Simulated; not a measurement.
**BNH (doublet): PBE, r2SCAN, PBE0, B3LYP, r2SCAN0, wB97M-V, HSE06, B2PLYP over vertical spin and charge gaps, 6-31G**

Aim: run BNH (doublet) with these functionals over vertical spin and charge gaps, and hold them against the top wave-function level at the same points.

Program: an electronic-structure code, Gaussian basis. Level of theory: 6-31G, all electrons in the functionals, frozen cores in the correlation of double hybrids and RPA. These are calculated values, not measurements.

To be run: PBE, r2SCAN, PBE0, B3LYP, r2SCAN0, wB97M-V, HSE06, B2PLYP, at charge 0, doublet; charge 0, quartet; charge 1, singlet; charge 1, triplet (not every functional at every point).

13 further runs of the same task are left out: 2 for a known fault of the program, 5 that didn't finish, 6 set aside as unsound or not needed.

## Step 1: The system

The geometry is a PBE0/def2-TZVP stationary point (not a proven minimum).

3 atoms, charge 0, spin multiplicity 2.

Atoms are counted from 1 here; the program's logs count them from 0.

Bond lengths: B1–N2 1.234 Å, N2–H3 0.993 Å. Angles: B1–N2–H3 180.0°.

No dispersion term is added; wB97M-V holds VV10 nonlocal correlation. B3LYP takes the VWN-RPA correlation. HSE06 is the plane-wave form.

The geometry shown and the zero of energy belong to the point charge 0, doublet. The yardstick, FCI, and other wave-function levels (R restricted, U unrestricted, valence and pair active spaces) come from earlier runs.

## Step 2: PBE, charge 0, doublet

Contents of in.yaml:

```yaml
crystal:
  periodic: [false, false, false]
  atoms:
    - {symbol: B, position_ang: [0.000000, 0.000000, 1.153245]}
    - {symbol: N, position_ang: [0.000000, 0.000000, -0.080303]}
    - {symbol: H, position_ang: [0.000000, 0.000000, -1.072942]}
basis:
  gaussian: {orbitals: 6-31G}
magnetization: {spin_polarized: true, initial_magnetization: 1}
hamiltonian: {xc: {name: PBE}}
output: {orbitals: {seedname: orbitals}}
```

Run with:

```console
> dft run in.yaml --threads 1 --pin off --events-out ev --progress --plain --max-ram 2393MiB
```

Log (excerpt; [...] marks lines left out):

```text
Functional definition: PBE
  name "PBE"
  cite "Perdew, Burke & Ernzerhof, Phys. Rev. Lett. 77, 3865 (1996) doi:10.1103/PhysRevLett.77.3865"
  parent pbe
[...]
290 factors; integrals over basis functions are off by at most 1.8e-4 eV
[...]
mean field -2176.59844946 eV, -79.9885176661 hartree, gradient 7.2e-5 eV, S^2 0.767324; 0 other end points of the search recorded, 0 dependent functions left out
reference -2176.59847011 eV, -79.9885184250 hartree; 7, 6 occupied and 13, 14 virtual orbitals, 290 factors
Total energy: -2176.59847011 eV, -79.9885184250 hartree
```

Wall time 0.39 s (1 thread of Arm Neoverse V1, shared host).

From the report: ⟨S²⟩ of the determinant 0.767 (pure doublet: 0.75).

## Step 3: PBE, charge 0, quartet

in.yaml: that of step 2 with these lines changed.

```diff
@@ -8,3 +8,3 @@
   gaussian: {orbitals: 6-31G}
-magnetization: {spin_polarized: true, initial_magnetization: 1}
+magnetization: {spin_polarized: true, initial_magnetization: 3}
 hamiltonian: {xc: {name: PBE}}
```

The command is unchanged.

Log (excerpt; [...] marks lines left out):

```text
Functional definition: PBE
  name "PBE"
  cite "Perdew, Burke & Ernzerhof, Phys. Rev. Lett. 77, 3865 (1996) doi:10.1103/PhysRevLett.77.3865"
  parent pbe
[...]
290 factors; integrals over basis functions are off by at most 1.8e-4 eV
[...]
mean field -2170.38048978 eV, -79.7600118627 hartree, gradient 5.4e-5 eV, S^2 3.754033; 8 other end points of the search recorded, 0 dependent functions left out
reference -2170.38051209 eV, -79.7600126826 hartree; 8, 5 occupied and 12, 15 virtual orbitals, 290 factors
Total energy: -2170.38051209 eV, -79.7600126826 hartree
```

Run time: 1.8 s. Hardware: 1 thread of Arm Neoverse V1, shared host.

From the report: ⟨S²⟩ of the determinant 3.754 (pure quartet: 3.75).

From charge 0, doublet: +6.218 eV.

## Step 4: PBE, charge 1, singlet

in.yaml: that of step 3 with these lines changed.

```diff
@@ -8,3 +8,4 @@
   gaussian: {orbitals: 6-31G}
-magnetization: {spin_polarized: true, initial_magnetization: 3}
+total_charge: 1
+magnetization: {spin_polarized: true, initial_magnetization: 0}
 hamiltonian: {xc: {name: PBE}}
```

Same command.

Log (excerpt; [...] marks lines left out):

```text
Functional definition: PBE
  name "PBE"
  cite "Perdew, Burke & Ernzerhof, Phys. Rev. Lett. 77, 3865 (1996) doi:10.1103/PhysRevLett.77.3865"
  parent pbe
[...]
290 factors; integrals over basis functions are off by at most 1.8e-4 eV
[...]
mean field -2165.13707334 eV, -79.5673198628 hartree, gradient 2.9e-6 eV, S^2 0.501515; 16 other end points of the search recorded, 0 dependent functions left out
reference -2165.13709266 eV, -79.5673205725 hartree; 6, 6 occupied and 14, 14 virtual orbitals, 290 factors
Total energy: -2165.13709266 eV, -79.5673205725 hartree
```

It took 2.2 s on 1 thread of Arm Neoverse V1, shared host.

From the report: ⟨S²⟩ of the determinant 0.502 (pure singlet: 0.00). The determinant is far from a pure spin state, so its energy mixes those of several spin states (harmless only where they are near-degenerate, as at dissociation).

From charge 0, doublet: +11.461 eV.

## Step 5: PBE, charge 1, triplet

in.yaml: that of step 4 with these lines changed.

```diff
@@ -9,3 +9,3 @@
 total_charge: 1
-magnetization: {spin_polarized: true, initial_magnetization: 0}
+magnetization: {spin_polarized: true, initial_magnetization: 2}
 hamiltonian: {xc: {name: PBE}}
```

Launched as before.

Log (excerpt; [...] marks lines left out):

```text
Functional definition: PBE
  name "PBE"
  cite "Perdew, Burke & Ernzerhof, Phys. Rev. Lett. 77, 3865 (1996) doi:10.1103/PhysRevLett.77.3865"
  parent pbe
[...]
290 factors; integrals over basis functions are off by at most 1.8e-4 eV
[...]
mean field -2164.99435185 eV, -79.5620749445 hartree, gradient 5.6e-5 eV, S^2 2.003208; 1 other end points of the search recorded, 0 dependent functions left out
reference -2164.99437052 eV, -79.5620756307 hartree; 7, 5 occupied and 13, 15 virtual orbitals, 290 factors
Total energy: -2164.99437052 eV, -79.5620756307 hartree
```

Run time: 0.51 s. Hardware: 1 thread of Arm Neoverse V1, shared host.

From the report: ⟨S²⟩ of the determinant 2.003 (pure triplet: 2.00).

From charge 0, doublet: +11.604 eV.

## Step 6: r2SCAN, charge 0, doublet

in.yaml: that of step 5 with these lines changed.

```diff
@@ -8,5 +8,3 @@
   gaussian: {orbitals: 6-31G}
-total_charge: 1
-magnetization: {spin_polarized: true, initial_magnetization: 2}
-hamiltonian: {xc: {name: PBE}}
-output: {orbitals: {seedname: orbitals}}
+magnetization: {spin_polarized: true, initial_magnetization: 1}
+hamiltonian: {xc: {name: r2SCAN}}
```

Launched as before.

Log (excerpt; [...] marks lines left out):

```text
Functional definition: r2SCAN
  name "r2SCAN"
  cite "Furness, Kaplan, Ning, Perdew & Sun, J. Phys. Chem. Lett. 11, 8208 (2020) doi:10.1021/acs.jpclett.0c02405"
  cite "Furness, Kaplan, Ning, Perdew & Sun, J. Phys. Chem. Lett. 11, 9248 (2020) doi:10.1021/acs.jpclett.0c03077"
  parent r2scan
[...]
290 factors; integrals over basis functions are off by at most 1.8e-4 eV
[...]
mean field -2178.23408570 eV, -80.0486261895 hartree, gradient 2.5e-5 eV, S^2 0.782712; 0 other end points of the search recorded, 0 dependent functions left out
reference -2178.23409138 eV, -80.0486263981 hartree; 7, 6 occupied and 13, 14 virtual orbitals, 290 factors
Total energy: -2178.23409138 eV, -80.0486263981 hartree
```

Wall time 0.99 s (1 thread of Arm Neoverse V1, shared host).

From the report: ⟨S²⟩ of the determinant 0.783 (pure doublet: 0.75).

## Step 7: r2SCAN, charge 0, quartet

in.yaml: that of step 6 with these lines changed.

```diff
@@ -8,3 +8,4 @@
   gaussian: {orbitals: 6-31G}
-magnetization: {spin_polarized: true, initial_magnetization: 1}
+magnetization: {spin_polarized: true, initial_magnetization: 3}
 hamiltonian: {xc: {name: r2SCAN}}
+output: {forces: true}
```

Launched as before.

Log:

```text
Functional definition: r2SCAN
  name "r2SCAN"
  cite "Furness, Kaplan, Ning, Perdew & Sun, J. Phys. Chem. Lett. 11, 8208 (2020) doi:10.1021/acs.jpclett.0c02405"
  cite "Furness, Kaplan, Ning, Perdew & Sun, J. Phys. Chem. Lett. 11, 9248 (2020) doi:10.1021/acs.jpclett.0c03077"
  parent r2scan
  parameter k0 = 0.174
  parameter k1 = 0.065
  parameter a1 = 4.9479
  exchange = r2scan_x(k0 = k0, k1 = k1, a1 = a1)
  correlation = r2scan_c
290 factors; integrals over basis functions are off by at most 1.8e-4 eV
mean field evaluation 1: about -2169.3286 eV, gradient 2.3e1 eV
mean field evaluation 2: about -2167.7263 eV, gradient 3.1e1 eV
mean field evaluation 4: about -2172.2695 eV, gradient 1.1e0 eV
mean field evaluation 8: about -2172.2758 eV, gradient 6.2e-3 eV
mean field evaluation 16: about -2169.3286 eV, gradient 2.3e1 eV
mean field evaluation 32: about -2172.2758 eV, gradient 1.5e-5 eV
mean field -2172.27581247 eV, -79.8296636868 hartree, gradient 1.5e-5 eV, S^2 3.755416; 3 other end points of the search recorded, 0 dependent functions left out
the calculation of the forces begins
reference -2172.27581881 eV, -79.8296639198 hartree; 8, 5 occupied and 12, 15 virtual orbitals, 290 factors
Total energy: -2172.27581881 eV, -79.8296639198 hartree
Atom 0 at     0.000000     0.000000     1.153245 Å, force    -0.000000     0.000000    13.560185 eV/Å
Atom 1 at     0.000000     0.000000    -0.080303 Å, force     0.000000    -0.000000   -13.284364 eV/Å
Atom 2 at     0.000000     0.000000    -1.072942 Å, force    -0.000000     0.000000    -0.275821 eV/Å
Dipole moment:    -0.000000    -0.000000    -0.552851 e Å
```

Wall time 1.9 s (1 thread of Arm Neoverse V1, shared host).

From the report: ⟨S²⟩ of the determinant 3.755 (pure quartet: 3.75).

From charge 0, doublet: +5.958 eV.

## Step 8: r2SCAN, charge 1, singlet

in.yaml: that of step 7 with these lines changed.

```diff
@@ -8,4 +8,4 @@
   gaussian: {orbitals: 6-31G}
-magnetization: {spin_polarized: true, initial_magnetization: 3}
+total_charge: 1
+magnetization: {spin_polarized: true, initial_magnetization: 0}
 hamiltonian: {xc: {name: r2SCAN}}
-output: {forces: true}
```

Same command.

Log (excerpt; [...] marks lines left out):

```text
Functional definition: r2SCAN
  name "r2SCAN"
  cite "Furness, Kaplan, Ning, Perdew & Sun, J. Phys. Chem. Lett. 11, 8208 (2020) doi:10.1021/acs.jpclett.0c02405"
  cite "Furness, Kaplan, Ning, Perdew & Sun, J. Phys. Chem. Lett. 11, 9248 (2020) doi:10.1021/acs.jpclett.0c03077"
  parent r2scan
[...]
290 factors; integrals over basis functions are off by at most 1.8e-4 eV
[...]
mean field -2166.57417383 eV, -79.6201323315 hartree, gradient 2.4e-6 eV, S^2 0.936819; 15 other end points of the search recorded, 0 dependent functions left out
reference -2166.57417935 eV, -79.6201325345 hartree; 6, 6 occupied and 14, 14 virtual orbitals, 290 factors
Total energy: -2166.57417935 eV, -79.6201325345 hartree
```

It took 8 s on 1 thread of Arm Neoverse V1, shared host.

From the report: ⟨S²⟩ of the determinant 0.937 (pure singlet: 0.00). The determinant is far from a pure spin state, so its energy mixes those of several spin states (harmless only where they are near-degenerate, as at dissociation).

From charge 0, doublet: +11.660 eV.

## Step 9: r2SCAN, charge 1, triplet

in.yaml: that of step 8 with these lines changed.

```diff
@@ -9,3 +9,4 @@
 total_charge: 1
-magnetization: {spin_polarized: true, initial_magnetization: 0}
+magnetization: {spin_polarized: true, initial_magnetization: 2}
 hamiltonian: {xc: {name: r2SCAN}}
+output: {forces: true}
```

Launched as before.

Log:

```text
Functional definition: r2SCAN
  name "r2SCAN"
  cite "Furness, Kaplan, Ning, Perdew & Sun, J. Phys. Chem. Lett. 11, 8208 (2020) doi:10.1021/acs.jpclett.0c02405"
  cite "Furness, Kaplan, Ning, Perdew & Sun, J. Phys. Chem. Lett. 11, 9248 (2020) doi:10.1021/acs.jpclett.0c03077"
  parent r2scan
  parameter k0 = 0.174
  parameter k1 = 0.065
  parameter a1 = 4.9479
  exchange = r2scan_x(k0 = k0, k1 = k1, a1 = a1)
  correlation = r2scan_c
290 factors; integrals over basis functions are off by at most 1.8e-4 eV
mean field evaluation 1: about -2157.3307 eV, gradient 4.6e1 eV
mean field evaluation 2: about -2121.8000 eV, gradient 7.8e1 eV
mean field evaluation 4: about -2166.7435 eV, gradient 2.3e0 eV
mean field evaluation 8: about -2166.7716 eV, gradient 2.6e-2 eV
mean field evaluation 16: about -2166.6661 eV, gradient 2.8e0 eV
mean field -2166.77165243 eV, -79.6273895364 hartree, gradient 3.9e-5 eV, S^2 2.005468; 1 other end points of the search recorded, 0 dependent functions left out
the calculation of the forces begins
reference -2166.77165805 eV, -79.6273897426 hartree; 7, 5 occupied and 13, 15 virtual orbitals, 290 factors
Total energy: -2166.77165805 eV, -79.6273897426 hartree
Atom 0 at     0.000000     0.000000     1.153245 Å, force    -0.000000     0.000000     7.183219 eV/Å
Atom 1 at     0.000000     0.000000    -0.080303 Å, force     0.000000    -0.000000    -5.999853 eV/Å
Atom 2 at     0.000000     0.000000    -1.072942 Å, force    -0.000000     0.000000    -1.183366 eV/Å
Dipole moment:    -0.000000    -0.000000     0.010755 e Å
```

Wall time 1.4 s (1 thread of Arm Neoverse V1, shared host).

From the report: ⟨S²⟩ of the determinant 2.005 (pure triplet: 2.00).

From charge 0, doublet: +11.462 eV.

## Step 10: PBE0, charge 0, doublet

in.yaml: that of step 9 with these lines changed.

```diff
@@ -8,5 +8,4 @@
   gaussian: {orbitals: 6-31G}
-total_charge: 1
-magnetization: {spin_polarized: true, initial_magnetization: 2}
-hamiltonian: {xc: {name: r2SCAN}}
-output: {forces: true}
+magnetization: {spin_polarized: true, initial_magnetization: 1}
+hamiltonian: {xc: {name: PBE0}}
+output: {orbitals: {seedname: orbitals}}
```

Launched as before.

Log (excerpt; [...] marks lines left out):

```text
Functional definition: PBE0
  name "PBE0"
  cite "Adamo & Barone, J. Chem. Phys. 110, 6158 (1999) doi:10.1063/1.478522"
  cite "Perdew, Burke & Ernzerhof, Phys. Rev. Lett. 77, 3865 (1996) doi:10.1103/PhysRevLett.77.3865"
  parent pbe
[...]
290 factors; integrals over basis functions are off by at most 1.8e-4 eV
[...]
mean field -2176.71289933 eV, -79.9927236214 hartree, gradient 3.9e-5 eV, S^2 0.773160; 0 other end points of the search recorded, 0 dependent functions left out
reference -2176.71291487 eV, -79.9927241923 hartree; 7, 6 occupied and 13, 14 virtual orbitals, 290 factors
Total energy: -2176.71291487 eV, -79.9927241923 hartree
```

Run time: 0.42 s. Hardware: 1 thread of Arm Neoverse V1, shared host.

From the report: ⟨S²⟩ of the determinant 0.773 (pure doublet: 0.75).

## Step 11: PBE0, charge 0, quartet

in.yaml: that of step 10 with these lines changed.

```diff
@@ -8,4 +8,4 @@
   gaussian: {orbitals: 6-31G}
-magnetization: {spin_polarized: true, initial_magnetization: 1}
+magnetization: {spin_polarized: true, initial_magnetization: 3}
 hamiltonian: {xc: {name: PBE0}}
-output: {orbitals: {seedname: orbitals}}
+output: {forces: true, orbitals: {seedname: orbitals}}
```

Same command.

Log:

```text
Functional definition: PBE0
  name "PBE0"
  cite "Adamo & Barone, J. Chem. Phys. 110, 6158 (1999) doi:10.1063/1.478522"
  cite "Perdew, Burke & Ernzerhof, Phys. Rev. Lett. 77, 3865 (1996) doi:10.1103/PhysRevLett.77.3865"
  parent pbe
  parameter a = 0.25
  parameter kappa = 0.804
  parameter beta = 0.06672455060314922
  exchange = (1 - a)*pbe_x(kappa = kappa, mu = beta*pi^2/3) + a*exact_x
  correlation = pbe_c(beta = beta)
290 factors; integrals over basis functions are off by at most 1.8e-4 eV
mean field evaluation 1: about -2168.3996 eV, gradient 2.0e1 eV
mean field evaluation 2: about -2168.3358 eV, gradient 2.0e1 eV
mean field evaluation 4: about -2170.1329 eV, gradient 2.8e-1 eV
mean field evaluation 8: about -2170.1324 eV, gradient 1.4e-3 eV
mean field evaluation 16: about -2170.5531 eV, gradient 1.5e0 eV
mean field evaluation 32: about -2170.2137 eV, gradient 2.1e0 eV
mean field -2170.74194078 eV, -79.7732949418 hartree, gradient 3.1e-5 eV, S^2 3.754202; 3 other end points of the search recorded, 0 dependent functions left out
the calculation of the forces begins
reference -2170.74195726 eV, -79.7732955477 hartree; 8, 5 occupied and 12, 15 virtual orbitals, 290 factors
Total energy: -2170.74195726 eV, -79.7732955477 hartree
Atom 0 at     0.000000     0.000000     1.153245 Å, force     0.000000     0.000000    13.210407 eV/Å
Atom 1 at     0.000000     0.000000    -0.080303 Å, force    -0.000000    -0.000000   -13.003751 eV/Å
Atom 2 at     0.000000     0.000000    -1.072942 Å, force     0.000000     0.000000    -0.206656 eV/Å
Dipole moment:    -0.000000     0.000000    -0.552777 e Å
```

It took 0.94 s on 1 thread of Arm Neoverse V1, shared host.

From the report: ⟨S²⟩ of the determinant 3.754 (pure quartet: 3.75).

From charge 0, doublet: +5.971 eV.

The fields below are evaluated on a grid from the run's orbitals.

Frontier orbitals at PBE0/6-31G (alpha spin), with the share of their density that lies nearest to each atom:

```csv
orbital,energy (eV),lies on
HOMO,-2.44,B1 80 %; N2 17 %
LUMO,0.68,B1 77 %; N2 18 %
```

ELF in a plane through or near 3 of the atoms.

Values, 10 rows by 14 columns:
```
0.00 0.00 0.00 0.00 0.00 0.00 0.00 0.00 0.00 0.02 0.01 0.00 0.00 0.00
0.00 0.00 0.00 0.00 0.00 0.01 0.01 0.01 0.03 0.32 0.42 0.12 0.01 0.00
0.00 0.00 0.00 0.00 0.01 0.11 0.22 0.11 0.12 0.53 0.69 0.38 0.08 0.00
0.00 0.00 0.00 0.02 0.22 0.40 0.65 0.62 0.40 0.71 0.79 0.53 0.18 0.01
0.00 0.00 0.01 0.23 0.96 0.94 0.70 0.61 0.63 0.16 0.71 0.57 0.20 0.01
0.00 0.00 0.02 0.34 0.99 0.99 0.46 0.14 0.60 0.84 0.61 0.57 0.20 0.01
0.00 0.00 0.00 0.10 0.68 0.72 0.76 0.78 0.58 0.51 0.78 0.56 0.20 0.01
0.00 0.00 0.00 0.00 0.06 0.23 0.47 0.33 0.23 0.65 0.76 0.48 0.14 0.00
0.00 0.00 0.00 0.00 0.00 0.06 0.11 0.05 0.08 0.46 0.63 0.30 0.04 0.00
0.00 0.00 0.00 0.00 0.00 0.00 0.00 0.00 0.02 0.13 0.12 0.01 0.00 0.00
```
The map spans 7.5 Å across and 5.2 Å up, centred on the molecule. Atoms in the plane (x, y in Å): B1 (1.2, 0.0), N2 (-0.1, 0.0), H3 (-1.1, 0.0).

On the surface of density 0.002 e/bohr³ the electrostatic potential runs from -1.12 V near B1 to 2.76 V near H3.

The spin density lies nearest to B1 66 %; N2 30 %.

## Step 12: PBE0, charge 1, singlet

in.yaml: that of step 11 with these lines changed.

```diff
@@ -8,4 +8,5 @@
   gaussian: {orbitals: 6-31G}
-magnetization: {spin_polarized: true, initial_magnetization: 3}
+total_charge: 1
+magnetization: {spin_polarized: true, initial_magnetization: 0}
 hamiltonian: {xc: {name: PBE0}}
-output: {forces: true, orbitals: {seedname: orbitals}}
+output: {orbitals: {seedname: orbitals}}
```

The command is unchanged.

Log (excerpt; [...] marks lines left out):

```text
Functional definition: PBE0
  name "PBE0"
  cite "Adamo & Barone, J. Chem. Phys. 110, 6158 (1999) doi:10.1063/1.478522"
  cite "Perdew, Burke & Ernzerhof, Phys. Rev. Lett. 77, 3865 (1996) doi:10.1103/PhysRevLett.77.3865"
  parent pbe
[...]
290 factors; integrals over basis functions are off by at most 1.8e-4 eV
[...]
mean field -2165.06860483 eV, -79.5648036912 hartree, gradient 3.4e-6 eV, S^2 1.016903; 6 other end points of the search recorded, 0 dependent functions left out
reference -2165.06861869 eV, -79.5648042006 hartree; 6, 6 occupied and 14, 14 virtual orbitals, 290 factors
Total energy: -2165.06861869 eV, -79.5648042006 hartree
```

It took 2 s on 1 thread of Arm Neoverse V1, shared host.

From the report: ⟨S²⟩ of the determinant 1.017 (pure singlet: 0.00). The determinant is far from a pure spin state, so its energy mixes those of several spin states (harmless only where they are near-degenerate, as at dissociation).

From charge 0, doublet: +11.644 eV.

## Step 13: PBE0, charge 1, triplet

in.yaml: that of step 12 with these lines changed.

```diff
@@ -9,4 +9,4 @@
 total_charge: 1
-magnetization: {spin_polarized: true, initial_magnetization: 0}
+magnetization: {spin_polarized: true, initial_magnetization: 2}
 hamiltonian: {xc: {name: PBE0}}
-output: {orbitals: {seedname: orbitals}}
+output: {forces: true, orbitals: {seedname: orbitals}}
```

The command is unchanged.

Log:

```text
Functional definition: PBE0
  name "PBE0"
  cite "Adamo & Barone, J. Chem. Phys. 110, 6158 (1999) doi:10.1063/1.478522"
  cite "Perdew, Burke & Ernzerhof, Phys. Rev. Lett. 77, 3865 (1996) doi:10.1103/PhysRevLett.77.3865"
  parent pbe
  parameter a = 0.25
  parameter kappa = 0.804
  parameter beta = 0.06672455060314922
  exchange = (1 - a)*pbe_x(kappa = kappa, mu = beta*pi^2/3) + a*exact_x
  correlation = pbe_c(beta = beta)
290 factors; integrals over basis functions are off by at most 1.8e-4 eV
mean field evaluation 1: about -2156.9888 eV, gradient 4.3e1 eV
mean field evaluation 2: about -2144.3101 eV, gradient 6.4e1 eV
mean field evaluation 4: about -2165.2447 eV, gradient 6.5e-1 eV
mean field evaluation 8: about -2165.2463 eV, gradient 5.7e-3 eV
mean field -2165.24626307 eV, -79.5713325112 hartree, gradient 1.5e-5 eV, S^2 2.003401; 0 other end points of the search recorded, 0 dependent functions left out
the calculation of the forces begins
reference -2165.24627712 eV, -79.5713330273 hartree; 7, 5 occupied and 13, 15 virtual orbitals, 290 factors
Total energy: -2165.24627712 eV, -79.5713330273 hartree
Atom 0 at     0.000000     0.000000     1.153245 Å, force     0.000000     0.000000     6.876953 eV/Å
Atom 1 at     0.000000     0.000000    -0.080303 Å, force    -0.000000    -0.000000    -5.743143 eV/Å
Atom 2 at     0.000000     0.000000    -1.072942 Å, force     0.000000     0.000000    -1.133810 eV/Å
Dipole moment:    -0.000000     0.000000     0.012069 e Å
```

Wall time 0.48 s (1 thread of Arm Neoverse V1, shared host).

From the report: ⟨S²⟩ of the determinant 2.003 (pure triplet: 2.00).

From charge 0, doublet: +11.467 eV.

## Step 14: B3LYP, charge 0, doublet

Contents of in.yaml:

```yaml
crystal:
  periodic: [false, false, false]
  atoms:
    - {symbol: B, position_ang: [0.000000, 0.000000, 1.153245]}
    - {symbol: N, position_ang: [0.000000, 0.000000, -0.080303]}
    - {symbol: H, position_ang: [0.000000, 0.000000, -1.072942]}
basis:
  gaussian: {orbitals: 6-31G}
magnetization: {spin_polarized: true, initial_magnetization: 1}
hamiltonian: {xc: {name: B3LYP}}
```

Same command.

Log (excerpt; [...] marks lines left out):

```text
Functional definition: B3LYP
  name "B3LYP"
  cite "Stephens, Devlin, Chabalowski & Frisch, J. Phys. Chem. 98, 11623 (1994) doi:10.1021/j100096a001"
  cite "Becke, Phys. Rev. A 38, 3098 (1988) doi:10.1103/PhysRevA.38.3098"
  cite "Lee, Yang & Parr, Phys. Rev. B 37, 785 (1988) doi:10.1103/PhysRevB.37.785"
  cite "Vosko, Wilk & Nusair, Can. J. Phys. 58, 1200 (1980) doi:10.1139/p80-159"
[...]
290 factors; integrals over basis functions are off by at most 1.8e-4 eV
[...]
mean field -2179.57229577 eV, -80.0978045022 hartree, gradient 4.8e-5 eV, S^2 0.763739; 0 other end points of the search recorded, 0 dependent functions left out
reference -2179.57244556 eV, -80.0978100069 hartree; 7, 6 occupied and 13, 14 virtual orbitals, 290 factors
Total energy: -2179.57244556 eV, -80.0978100069 hartree
```

Run time: 0.51 s. Hardware: 1 thread of Arm Neoverse V1, shared host.

From the report: ⟨S²⟩ of the determinant 0.764 (pure doublet: 0.75).

(Continued in part 2 of 3.)
